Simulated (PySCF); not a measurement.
# CF4: fields and orbitals

For CF4, the scripts below see where an electron leaves and enters, localise its valence orbitals, pull one bond apart with RHF, UHF and CASSCF, compute its lowest excited states and analyse its density (charges, bond critical points, surface potential).

The runs use PySCF 2.14.0; levels as typed in each script, gas phase, geometry from GFN2-xTB.

### 1 The system as given

SMILES `FC(F)(F)F`, 5 atoms, charge 0, spin multiplicity 1.

Bond lengths: F1–C2 1.314 Å, C2–F3 1.314 Å, C2–F4 1.314 Å, C2–F5 1.314 Å. Angles: F1–C2–F3 109.5°, F1–C2–F4 109.5°, F1–C2–F5 109.5°, F3–C2–F4 109.5°, F3–C2–F5 109.5°, F4–C2–F5 109.5°.

As a file:

```xyz
5

F    -0.7587    0.7135    0.8013
C     0.0000    0.0000   -0.0001
F    -0.7587   -0.7135   -0.8013
F     0.7587    0.8013   -0.7135
F     0.7587   -0.8013    0.7135
```

### 2 Removing and adding an electron (B3LYP/def2-svpd)

File input.py:

```python
import numpy as np
from pyscf import gto, scf, dft
from pyscf.scf import atom_ks, atom_hf
from scipy.linalg import block_diag

def solve(mol, dm0=None, hcore=None):
    mf = (dft.UKS if mol.spin else dft.RKS)(mol, xc='b3lyp')
    mf.grids.level = 3
    mf = mf.density_fit(auxbasis='def2-universal-jkfit')
    mf.conv_tol, mf.max_cycle = 1e-8, 80
    if hcore is not None:
        mf.get_hcore = lambda *args: hcore
    mf.kernel(dm0)
    if not mf.converged:
        mf = mf.newton().run(mf.mo_coeff, mf.mo_occ, max_cycle=30)
    assert mf.converged, 'SCF not converged'
    return mf

mol = gto.M(atom='''
F     -0.75871     0.71349     0.80128
C      0.00002     0.00002    -0.00006
F     -0.75871    -0.71350    -0.80127
F      0.75871     0.80131    -0.71345
F      0.75870    -0.80132     0.71347
''', basis='def2-svpd', charge=0, spin=0, verbose=4)
mf = solve(mol)
out = dict(e0=mf.e_tot, dm0=mf.make_rdm1(), c=mf.mo_coeff, occ=mf.mo_occ, eps=mf.mo_energy)
for name, dq, spin in [('cation', 1, 1), ('anion', -1, 1)]:
    ion = mol.copy().set(charge=mol.charge + dq, spin=spin).build()
    mi = solve(ion)
    if spin and dq > 0 and mol.nao < 130:
        c, _, stable, _ = mi.stability(return_status=True)
        if not stable:
            mi = solve(ion, mi.make_rdm1(c, mi.mo_occ))
    print(name, 'vertical energy change / eV', (mi.e_tot - mf.e_tot) * 27.211386)
    out.update({'e_' + name: mi.e_tot, 'dm_' + name: mi.make_rdm1(), 's2_' + name: mi.spin_square()[0], 'eps_' + name: mi.mo_energy, 'occ_' + name: mi.mo_occ})
# spherically averaged free atoms, for the promolecule
atm = atom_ks.get_atm_nrks(mol, xc='b3lyp')
pro = block_diag(*[(atm[a[0]][2] * atm[a[0]][3]) @ atm[a[0]][2].T for a in mol._atom])
np.savez('result.npz', pro=pro, **out)
```

On the command line:

```
> OMP_NUM_THREADS=1 python input.py
```

Log:

```text
[ENV] PYSCF_TMPDIR <dir>
[ENV] PYSCF_MAX_MEMORY 1650
[INPUT] verbose = 4
[INPUT] num. atoms = 5
[INPUT] num. electrons = 42
[INPUT] charge = 0
[INPUT] spin (= nelec alpha-beta = 2S) = 0
[INPUT] symmetry False subgroup None
[INPUT] Mole.unit = angstrom
[INPUT] Symbol           X                Y                Z      unit          X                Y                Z       unit  Magmom
[INPUT]  1 F     -0.758710000000   0.713490000000   0.801280000000 AA   -1.433754107969   1.348300692616   1.514199749091 Bohr   0.0
[INPUT]  2 C      0.000020000000   0.000020000000  -0.000060000000 AA    0.000037794522   0.000037794522  -0.000113383567 Bohr   0.0
[INPUT]  3 F     -0.758710000000  -0.713500000000  -0.801270000000 AA   -1.433754107969  -1.348319589877  -1.514180851830 Bohr   0.0
[INPUT]  4 F      0.758710000000   0.801310000000  -0.713450000000 AA    1.433754107969   1.514256440875  -1.348225103571 Bohr   0.0
[INPUT]  5 F      0.758700000000  -0.801320000000   0.713470000000 AA    1.433735210708  -1.514275338136   1.348262898093 Bohr   0.0

nuclear repulsion = 206.833576572225
number of shells = 44
number of NR pGTOs = 162
number of NR cGTOs = 112
basis = def2-svpd
ecp = {}

******** <class 'pyscf.df.df_jk.DFRKS'> ********
method = DFRKS
initial guess = minao
damping factor = 0
level_shift factor = 0
DIIS = <class 'pyscf.scf.diis.CDIIS'>
diis_start_cycle = 1
diis_space = 8
diis_damp = 0
SCF conv_tol = 1e-08
SCF conv_tol_grad = None
SCF max_cycles = 80
direct_scf = False
XC library pyscf.dft.libxc version 7.0.0
    S. Lehtola, C. Steigemann, M. J.T. Oliveira, and M. A.L. Marques.,  SoftwareX 7, 1–5 (2018)
XC functionals = b3lyp
    P. J. Stephens, F. J. Devlin, C. F. Chabalowski, and M. J. Frisch.,  J. Phys. Chem. 98, 11623 (1994)
radial grids:
    Treutler-Ahlrichs [JCP 102, 346 (1995); DOI:10.1063/1.469408] (M4) radial grids

becke partition: Becke, JCP 88, 2547 (1988); DOI:10.1063/1.454033
pruning grids: <function nwchem_prune at 0x7da20d66b600>
grids dens level: 3
symmetrized grids: False
atomic radii adjust function: <function treutler_atomic_radii_adjust at 0x7da20d66bba0>
small_rho_cutoff = 0
Set gradient conv threshold to 0.0001
Initial guess from minao.
tot grids = 71168
******** <class 'pyscf.df.df.DF'> ********
auxbasis = def2-universal-jkfit
init E= -437.986648146133
[... the frontier-level lines of each cycle are left out ...]
cycle= 1 E= -437.019027207429  delta_E= 0.968  |g|= 0.979  |ddm|= 2.46
cycle= 2 E= -436.830931808352  delta_E= 0.188  |g|= 1.51  |ddm|= 1.68
cycle= 3 E= -437.181475058772  delta_E= -0.351  |g|= 0.0328  |ddm|= 1.02
cycle= 4 E= -437.181601326785  delta_E= -0.000126  |g|= 0.0183  |ddm|= 0.0333
cycle= 5 E= -437.181655029015  delta_E= -5.37e-05  |g|= 0.00106  |ddm|= 0.0119
cycle= 6 E= -437.181655229968  delta_E= -2.01e-07  |g|= 0.000121  |ddm|= 0.00122
cycle= 7 E= -437.181655232511  delta_E= -2.54e-09  |g|= 5.43e-05  |ddm|= 0.000116
Extra cycle  E= -437.181655231864  delta_E= 6.48e-10  |g|= 8.47e-05  |ddm|= 8.17e-05
converged SCF energy = -437.181655231864

******** <class 'pyscf.df.df_jk.DFUKS'> ********
method = DFUKS
initial guess = minao
damping factor = 0
level_shift factor = 0
DIIS = <class 'pyscf.scf.diis.CDIIS'>
diis_start_cycle = 1
diis_space = 8
diis_damp = 0
SCF conv_tol = 1e-08
SCF conv_tol_grad = None
SCF max_cycles = 80
direct_scf = False
number electrons alpha = 21  beta = 20
XC library pyscf.dft.libxc version 7.0.0
    S. Lehtola, C. Steigemann, M. J.T. Oliveira, and M. A.L. Marques.,  SoftwareX 7, 1–5 (2018)
XC functionals = b3lyp
    P. J. Stephens, F. J. Devlin, C. F. Chabalowski, and M. J. Frisch.,  J. Phys. Chem. 98, 11623 (1994)
radial grids:
    Treutler-Ahlrichs [JCP 102, 346 (1995); DOI:10.1063/1.469408] (M4) radial grids

becke partition: Becke, JCP 88, 2547 (1988); DOI:10.1063/1.454033
pruning grids: <function nwchem_prune at 0x7da20d66b600>
grids dens level: 3
symmetrized grids: False
atomic radii adjust function: <function treutler_atomic_radii_adjust at 0x7da20d66bba0>
small_rho_cutoff = 0
Set gradient conv threshold to 0.0001
tot grids = 71168
******** <class 'pyscf.df.df.DF'> ********
auxbasis = def2-universal-jkfit
init E= -437.986648146133



cycle= 1 E= -436.429887081241  delta_E= 1.56  |g|= 0.66  |ddm|= 1.82
cycle= 2 E= -435.92723048953  delta_E= 0.503  |g|= 1.36  |ddm|= 1.57
cycle= 3 E= -436.508964733645  delta_E= -0.582  |g|= 0.528  |ddm|= 1.29
cycle= 4 E= -436.601789824328  delta_E= -0.0928  |g|= 0.0923  |ddm|= 0.357
cycle= 5 E= -436.60303582878  delta_E= -0.00125  |g|= 0.0862  |ddm|= 0.139
cycle= 6 E= -436.605044888466  delta_E= -0.00201  |g|= 0.0492  |ddm|= 0.105
cycle= 7 E= -436.605914588983  delta_E= -0.00087  |g|= 0.0231  |ddm|= 0.0472
cycle= 8 E= -436.60617803409  delta_E= -0.000263  |g|= 0.018  |ddm|= 0.03
cycle= 9 E= -436.606322018468  delta_E= -0.000144  |g|= 0.0176  |ddm|= 0.0229
cycle= 10 E= -436.606693668404  delta_E= -0.000372  |g|= 0.0158  |ddm|= 0.0619
...
cycle= 26 E= -436.608148929629  delta_E= -7.65e-09  |g|= 1.9e-05  |ddm|= 0.000851
Extra cycle  E= -436.608148928666  delta_E= 9.62e-10  |g|= 5.73e-05  |ddm|= 5.78e-05
converged SCF energy = -436.608148928666  <S^2> = 0.75433685  2S+1 = 2.0043322
uhf_internal: lowest eigs of H = [0.01604403 0.01607026 0.14282493]
<class 'pyscf.df.df_jk.DFUKS'> wavefunction is stable in the internal stability analysis
cation vertical energy change / eV 15.605901389740717

******** <class 'pyscf.df.df_jk.DFUKS'> ********
method = DFUKS
initial guess = minao
damping factor = 0
level_shift factor = 0
DIIS = <class 'pyscf.scf.diis.CDIIS'>
diis_start_cycle = 1
diis_space = 8
diis_damp = 0
SCF conv_tol = 1e-08
SCF conv_tol_grad = None
SCF max_cycles = 80
direct_scf = False
number electrons alpha = 22  beta = 21
XC library pyscf.dft.libxc version 7.0.0
    S. Lehtola, C. Steigemann, M. J.T. Oliveira, and M. A.L. Marques.,  SoftwareX 7, 1–5 (2018)
XC functionals = b3lyp
    P. J. Stephens, F. J. Devlin, C. F. Chabalowski, and M. J. Frisch.,  J. Phys. Chem. 98, 11623 (1994)
radial grids:
    Treutler-Ahlrichs [JCP 102, 346 (1995); DOI:10.1063/1.469408] (M4) radial grids

becke partition: Becke, JCP 88, 2547 (1988); DOI:10.1063/1.454033
pruning grids: <function nwchem_prune at 0x7da20d66b600>
grids dens level: 3
symmetrized grids: False
atomic radii adjust function: <function treutler_atomic_radii_adjust at 0x7da20d66bba0>
small_rho_cutoff = 0
Set gradient conv threshold to 0.0001
tot grids = 71168
******** <class 'pyscf.df.df.DF'> ********
auxbasis = def2-universal-jkfit
init E= -437.986648146133


cycle= 1 E= -436.953690437964  delta_E= 1.03  |g|= 0.692  |ddm|= 58.2
cycle= 2 E= -436.767427732918  delta_E= 0.186  |g|= 1.07  |ddm|= 30.5
cycle= 3 E= -437.117744962636  delta_E= -0.35  |g|= 0.0129  |ddm|= 1.93
cycle= 4 E= -437.117822967646  delta_E= -7.8e-05  |g|= 0.00803  |ddm|= 2.78
cycle= 5 E= -437.117845843306  delta_E= -2.29e-05  |g|= 0.00131  |ddm|= 0.324
cycle= 6 E= -437.11784686237  delta_E= -1.02e-06  |g|= 0.000252  |ddm|= 0.231
cycle= 7 E= -437.117846931944  delta_E= -6.96e-08  |g|= 6.17e-05  |ddm|= 0.0676
cycle= 8 E= -437.117846933641  delta_E= -1.7e-09  |g|= 4.23e-05  |ddm|= 0.00587
Extra cycle  E= -437.117846933127  delta_E= 5.14e-10  |g|= 6.7e-05  |ddm|= 0.00469
converged SCF energy = -437.117846933127  <S^2> = 0.75003134  2S+1 = 2.0000313
anion vertical energy change / eV 1.736312246928119
Spherically averaged atomic KS for {'C', 'F'}

******** <class 'pyscf.scf.atom_ks.AtomSphAverageRKS'> ********
method = AtomSphAverageRKS
initial guess = vsap
damping factor = 0
level_shift factor = 0
diis_start_cycle = 1
diis_space = 12
SCF conv_tol = 1e-09
SCF conv_tol_grad = None
SCF max_cycles = 50
direct_scf = True
direct_scf_tol = 1e-13
XC library pyscf.dft.libxc version 7.0.0
    S. Lehtola, C. Steigemann, M. J.T. Oliveira, and M. A.L. Marques.,  SoftwareX 7, 1–5 (2018)
XC functionals = b3lyp
    P. J. Stephens, F. J. Devlin, C. F. Chabalowski, and M. J. Frisch.,  J. Phys. Chem. 98, 11623 (1994)
radial grids:
    Treutler-Ahlrichs [JCP 102, 346 (1995); DOI:10.1063/1.469408] (M4) radial grids

becke partition: Becke, JCP 88, 2547 (1988); DOI:10.1063/1.454033
pruning grids: <function nwchem_prune at 0x7da20d66b600>
grids dens level: 3
symmetrized grids: False
atomic radii adjust function: <function treutler_atomic_radii_adjust at 0x7da20d66bba0>
User specified grid scheme (100, 434)
small_rho_cutoff = 0
Set gradient conv threshold to 3.16228e-05
tot grids = 25232
init E= 107.272620433735
cycle= 1 E= 107.272356494042  delta_E= -0.000264  |g|=    0  |ddm|= 0.201
cycle= 2 E= 107.273655148872  delta_E= 0.0013  |g|=    0  |ddm|= 0.193
cycle= 3 E= 107.266825220101  delta_E= -0.00683  |g|=    0  |ddm|= 0.0966
cycle= 4 E= 107.26682757887  delta_E= 2.36e-06  |g|=    0  |ddm|= 0.00951
cycle= 5 E= 107.266811675314  delta_E= -1.59e-05  |g|=    0  |ddm|= 0.00474
cycle= 6 E= 107.266811679532  delta_E= 4.22e-09  |g|=    0  |ddm|= 0.000397
cycle= 7 E= 107.266811651557  delta_E= -2.8e-08  |g|=    0  |ddm|= 0.000216
cycle= 8 E= 107.266811651572  delta_E= 1.52e-11  |g|=    0  |ddm|= 1.95e-05
Extra cycle  E= 107.266811651584  delta_E= 1.25e-11  |g|=    0  |ddm|= 2.16e-05
Atomic HF for atom  F  converged. SCF energy = 107.266811651584

******** <class 'pyscf.scf.atom_ks.AtomSphAverageRKS'> ********
method = AtomSphAverageRKS
initial guess = vsap
damping factor = 0
level_shift factor = 0
diis_start_cycle = 1
diis_space = 12
SCF conv_tol = 1e-09
SCF conv_tol_grad = None
SCF max_cycles = 50
direct_scf = True
direct_scf_tol = 1e-13
XC library pyscf.dft.libxc version 7.0.0
    S. Lehtola, C. Steigemann, M. J.T. Oliveira, and M. A.L. Marques.,  SoftwareX 7, 1–5 (2018)
XC functionals = b3lyp
    P. J. Stephens, F. J. Devlin, C. F. Chabalowski, and M. J. Frisch.,  J. Phys. Chem. 98, 11623 (1994)
radial grids:
    Treutler-Ahlrichs [JCP 102, 346 (1995); DOI:10.1063/1.469408] (M4) radial grids

becke partition: Becke, JCP 88, 2547 (1988); DOI:10.1063/1.454033
pruning grids: <function nwchem_prune at 0x7da20d66b600>
grids dens level: 3
symmetrized grids: False
atomic radii adjust function: <function treutler_atomic_radii_adjust at 0x7da20d66bba0>
User specified grid scheme (100, 434)
small_rho_cutoff = 0
Set gradient conv threshold to 3.16228e-05
tot grids = 24752
init E= 169.156717196827
cycle= 1 E= 169.138334965498  delta_E= -0.0184  |g|=    0  |ddm|= 0.545
cycle= 2 E= 169.132967156438  delta_E= -0.00537  |g|=    0  |ddm|= 0.325
cycle= 3 E= 169.130108806827  delta_E= -0.00286  |g|=    0  |ddm|= 0.158
cycle= 4 E= 169.129897121709  delta_E= -0.000212  |g|=    0  |ddm|= 0.0632
cycle= 5 E= 169.129786643446  delta_E= -0.00011  |g|=    0  |ddm|= 0.0315
cycle= 6 E= 169.129778410842  delta_E= -8.23e-06  |g|=    0  |ddm|= 0.0124
cycle= 7 E= 169.12977413856  delta_E= -4.27e-06  |g|=    0  |ddm|= 0.0062
cycle= 8 E= 169.129773818604  delta_E= -3.2e-07  |g|=    0  |ddm|= 0.00245
cycle= 9 E= 169.129773652757  delta_E= -1.66e-07  |g|=    0  |ddm|= 0.00122
cycle= 10 E= 169.129773640323  delta_E= -1.24e-08  |g|=    0  |ddm|= 0.000482
cycle= 11 E= 169.12977363388  delta_E= -6.44e-09  |g|=    0  |ddm|= 0.000241
cycle= 12 E= 169.1297736332  delta_E= -6.79e-10  |g|=    0  |ddm|= 3.96e-05
Extra cycle  E= 169.129773633147  delta_E= -5.31e-11  |g|=    0  |ddm|= 3.15e-05
Atomic HF for atom  C  converged. SCF energy = 169.129773633147
```

Wall time 99 s (1 thread of Intel Xeon Platinum 8259CL at 2.50GHz (Skylake/Cascade Lake), shared host); peak memory 0.53 GiB.

The free atoms at the end serve only for the promolecule density; their printed energies are not used.

### 3 Localised orbitals (M06-2X/def2-svp)

File input.py:

```python
import numpy as np
from pyscf import gto, scf, dft, lo
from pyscf.data.elements import chemcore

def solve(mol, dm0=None, hcore=None):
    mf = (dft.UKS if mol.spin else dft.RKS)(mol, xc='m062x')
    mf.grids.level = 3
    mf = mf.density_fit(auxbasis='def2-universal-jkfit')
    mf.conv_tol, mf.max_cycle = 1e-8, 80
    if hcore is not None:
        mf.get_hcore = lambda *args: hcore
    mf.kernel(dm0)
    if not mf.converged:
        mf = mf.newton().run(mf.mo_coeff, mf.mo_occ, max_cycle=30)
    assert mf.converged, 'SCF not converged'
    return mf

mol = gto.M(atom='''
F     -0.75871     0.71349     0.80128
C      0.00002     0.00002    -0.00006
F     -0.75871    -0.71350    -0.80127
F      0.75871     0.80131    -0.71345
F      0.75870    -0.80132     0.71347
''', basis='def2-svp', charge=0, spin=0, verbose=4)
mf = solve(mol)
occ_all = mf.mo_coeff[:, mf.mo_occ > 0]
occ = occ_all[:, chemcore(mol):]
bo = lo.Boys(mol, occ)
loc = bo.kernel()
for _ in range(5):
    new, stable = bo.stability(return_status=True)
    if stable:
        break
    loc = bo.kernel(new)
fock, s = mf.get_fock(), mf.get_ovlp()
ortho = lo.orth_ao(mol, 'meta_lowdin')
labels = mol.ao_labels(fmt=None)
vir = loc[:, :0]
both = np.hstack([loc, vir])
p = (ortho.T @ s @ both) ** 2
pop = np.array([p[[l[0] == a for l in labels]].sum(0) for a in range(mol.natm)])
spd = np.array([[p[[l[0] == a and l[2][-1] == k for l in labels]].sum(0) for k in 'spd'] for a in range(mol.natm)])
eps = np.einsum('pi,pq,qi->i', both, fock, both)
for i in np.argsort(eps):
    top = np.argsort(-pop[:, i])[:3]
    print('%3d %s %9.4f Eh ' % (i + 1, 'occ' if i < loc.shape[1] else 'vir', eps[i]), '  '.join('%s%d %.3f' % (mol.atom_symbol(a), a + 1, pop[a, i]) for a in top))
np.savez('result.npz', c=both, nocc=loc.shape[1], pop=pop, spd=spd, eps=eps, e=mf.e_tot)
```

On the command line:

```
> OMP_NUM_THREADS=1 python input.py
```

Log:

```text
[ENV] PYSCF_TMPDIR <dir>
[ENV] PYSCF_MAX_MEMORY 1650
[INPUT] verbose = 4
[INPUT] num. atoms = 5
[INPUT] num. electrons = 42
[INPUT] charge = 0
[INPUT] spin (= nelec alpha-beta = 2S) = 0
[INPUT] symmetry False subgroup None
[INPUT] Mole.unit = angstrom
[INPUT] Symbol           X                Y                Z      unit          X                Y                Z       unit  Magmom
[INPUT]  1 F     -0.758710000000   0.713490000000   0.801280000000 AA   -1.433754107969   1.348300692616   1.514199749091 Bohr   0.0
[INPUT]  2 C      0.000020000000   0.000020000000  -0.000060000000 AA    0.000037794522   0.000037794522  -0.000113383567 Bohr   0.0
[INPUT]  3 F     -0.758710000000  -0.713500000000  -0.801270000000 AA   -1.433754107969  -1.348319589877  -1.514180851830 Bohr   0.0
[INPUT]  4 F      0.758710000000   0.801310000000  -0.713450000000 AA    1.433754107969   1.514256440875  -1.348225103571 Bohr   0.0
[INPUT]  5 F      0.758700000000  -0.801320000000   0.713470000000 AA    1.433735210708  -1.514275338136   1.348262898093 Bohr   0.0

nuclear repulsion = 206.833576572225
number of shells = 30
number of NR pGTOs = 120
number of NR cGTOs = 70
basis = def2-svp
ecp = {}

******** <class 'pyscf.df.df_jk.DFRKS'> ********
method = DFRKS
initial guess = minao
damping factor = 0
level_shift factor = 0
DIIS = <class 'pyscf.scf.diis.CDIIS'>
diis_start_cycle = 1
diis_space = 8
diis_damp = 0
SCF conv_tol = 1e-08
SCF conv_tol_grad = None
SCF max_cycles = 80
direct_scf = False
XC library pyscf.dft.libxc version 7.0.0
    S. Lehtola, C. Steigemann, M. J.T. Oliveira, and M. A.L. Marques.,  SoftwareX 7, 1–5 (2018)
XC functionals = m062x
    Y. Zhao and D. G. Truhlar.,  Theor. Chem. Acc. 120, 215 (2008)
    Y. Zhao and D. G. Truhlar.,  Theor. Chem. Acc. 120, 215 (2008)
radial grids:
    Treutler-Ahlrichs [JCP 102, 346 (1995); DOI:10.1063/1.469408] (M4) radial grids

becke partition: Becke, JCP 88, 2547 (1988); DOI:10.1063/1.454033
pruning grids: <function nwchem_prune at 0x70faa098f600>
grids dens level: 3
symmetrized grids: False
atomic radii adjust function: <function treutler_atomic_radii_adjust at 0x70faa098fba0>
small_rho_cutoff = 0
Set gradient conv threshold to 0.0001
[... 1 set-up line as earlier in the session ...]
tot grids = 71168
******** <class 'pyscf.df.df.DF'> ********
auxbasis = def2-universal-jkfit
init E= -437.831257877569
  HOMO = -0.525192297092343  LUMO = 0.20437466694055  gap/eV = 19.85253
cycle= 1 E= -436.822465729741  delta_E= 1.01  |g|= 1.04  |ddm|= 2.28
  HOMO = -0.50871943183976  LUMO = 0.13522543533441  gap/eV = 17.52263
cycle= 2 E= -436.805277231903  delta_E= 0.0172  |g|= 1.16  |ddm|= 1.36
  HOMO = -0.547154977831332  LUMO = 0.225488317378809  gap/eV = 21.02469
cycle= 3 E= -437.01578909221  delta_E= -0.211  |g|= 0.0409  |ddm|= 0.705
  HOMO = -0.536583270704491  LUMO = 0.234504781473689  gap/eV = 20.98237
cycle= 4 E= -437.016053833093  delta_E= -0.000265  |g|= 0.0128  |ddm|= 0.0347
  HOMO = -0.539250334329652  LUMO = 0.233059098652644  gap/eV = 21.01561
cycle= 5 E= -437.016083445561  delta_E= -2.96e-05  |g|= 0.00104  |ddm|= 0.00998
  HOMO = -0.539188738645142  LUMO = 0.23313136895506  gap/eV = 21.01590
cycle= 6 E= -437.016083844597  delta_E= -3.99e-07  |g|= 0.000195  |ddm|= 0.00135
  HOMO = -0.539208591472504  LUMO = 0.233120533086006  gap/eV = 21.01615
cycle= 7 E= -437.016083859013  delta_E= -1.44e-08  |g|= 2.11e-05  |ddm|= 0.000281
  HOMO = -0.539204946752203  LUMO = 0.233123473636954  gap/eV = 21.01613
cycle= 8 E= -437.016083859122  delta_E= -1.09e-10  |g|= 1.57e-05  |ddm|= 2.87e-05
  HOMO = -0.539206227652165  LUMO = 0.233123585396892  gap/eV = 21.01616
Extra cycle  E= -437.016083859113  delta_E= 9.32e-12  |g|= 1.72e-05  |ddm|= 1.84e-05
converged SCF energy = -437.016083859113

******** <class 'pyscf.lo.boys.Boys'> ********
conv_tol = 1e-06
conv_tol_grad = None
max_cycle = 100
max_stepsize = 0.05
max_iters = 20
kf_interval = 5
kf_trust_region = 5
ah_start_tol = 1000000000.0
ah_start_cycle = 1
ah_level_shift = 0
ah_conv_tol = 1e-12
ah_lindep = 1e-14
ah_max_cycle = 40
ah_trust_region = 3
init_guess = atomic
algorithm = ciah
Set conv_tol_grad to 0.000316228
Init f(x)= 27.065177729811  |g|= 4.19847
macro= 1  f(x)= 22.874918396715  delta_f= -4.19026  |g|= 1.53511  4 KF 20 Hx
macro= 2  f(x)= 21.537509673755  delta_f= -1.33741  |g|= 0.96097  4 KF 20 Hx
macro= 3  f(x)= 21.453807718971  delta_f= -0.083702  |g|= 0.0214844  4 KF 11 Hx
macro= 4  f(x)= 21.453792678992  delta_f= -1.504e-05  |g|= 0.000730971  2 KF 11 Hx
macro= 5  f(x)= 21.453792678992  delta_f= -2.84217e-14  |g|= 1.1051e-05  1 KF 1 Hx
macro X = 5  f(x)= 21.453792678992  |g|= 1.1051e-05  10 intor 15 KF 63 Hx
stability: lowest eigs of H = [0.09452836 0.09453013 0.09455153]
Boys wavefunction is stable in the internal stability analysis
  1 occ   -1.0295 Eh  F4 0.686  C2 0.307  F3 0.002
  3 occ   -1.0295 Eh  F3 0.686  C2 0.307  F5 0.002
  4 occ   -1.0294 Eh  F1 0.686  C2 0.307  F4 0.002
  5 occ   -1.0294 Eh  F5 0.686  C2 0.307  F1 0.002
  6 occ   -0.7698 Eh  F4 0.973  C2 0.024  F1 0.002
  7 occ   -0.7698 Eh  F3 0.973  C2 0.024  F4 0.002
  2 occ   -0.7698 Eh  F4 0.973  C2 0.024  F3 0.002
 10 occ   -0.7698 Eh  F4 0.973  C2 0.024  F5 0.002
 16 occ   -0.7698 Eh  F3 0.973  C2 0.024  F1 0.002
 13 occ   -0.7698 Eh  F1 0.973  C2 0.024  F5 0.002
 14 occ   -0.7698 Eh  F3 0.973  C2 0.024  F5 0.002
  9 occ   -0.7698 Eh  F5 0.973  C2 0.024  F3 0.002
 11 occ   -0.7698 Eh  F1 0.973  C2 0.024  F4 0.002
  8 occ   -0.7698 Eh  F5 0.973  C2 0.024  F4 0.002
 12 occ   -0.7698 Eh  F1 0.973  C2 0.024  F3 0.002
 15 occ   -0.7698 Eh  F5 0.973  C2 0.024  F1 0.002
```

Run time: 6.6 s. Hardware: 1 thread of Intel Xeon Platinum 8259CL at 2.50GHz (Skylake/Cascade Lake), shared host; peak memory 0.35 GiB.

### 4 Analysis of result.npz

Foster–Boys orbitals, occupied:

- σ bond F4–C2 (F4 69 %, C2 31 %; −28.0 eV)
- σ bond F3–C2 (F3 69 %, C2 31 %; −28.0 eV)
- σ bond F1–C2 (F1 69 %, C2 31 %; −28.0 eV)
- σ bond F5–C2 (F5 69 %, C2 31 %; −28.0 eV)
- lone pair on F4 (sp2.7-type) (F4 97 %; −20.9 eV)
- lone pair on F3 (sp2.7-type) (F3 97 %; −20.9 eV)
- lone pair on F4 (sp2.7-type) (F4 97 %; −20.9 eV)
- lone pair on F4 (sp2.7-type) (F4 97 %; −20.9 eV)
- lone pair on F3 (sp2.7-type) (F3 97 %; −20.9 eV)
- lone pair on F1 (sp2.7-type) (F1 97 %; −20.9 eV)
- lone pair on F3 (sp2.7-type) (F3 97 %; −20.9 eV)
- lone pair on F5 (sp2.7-type) (F5 97 %; −20.9 eV)
- lone pair on F1 (sp2.7-type) (F1 97 %; −20.9 eV)
- lone pair on F5 (sp2.7-type) (F5 97 %; −20.9 eV)
- lone pair on F1 (sp2.7-type) (F1 97 %; −20.9 eV)
- lone pair on F5 (sp2.7-type) (F5 97 %; −20.9 eV)

[end of part 1 of 4]
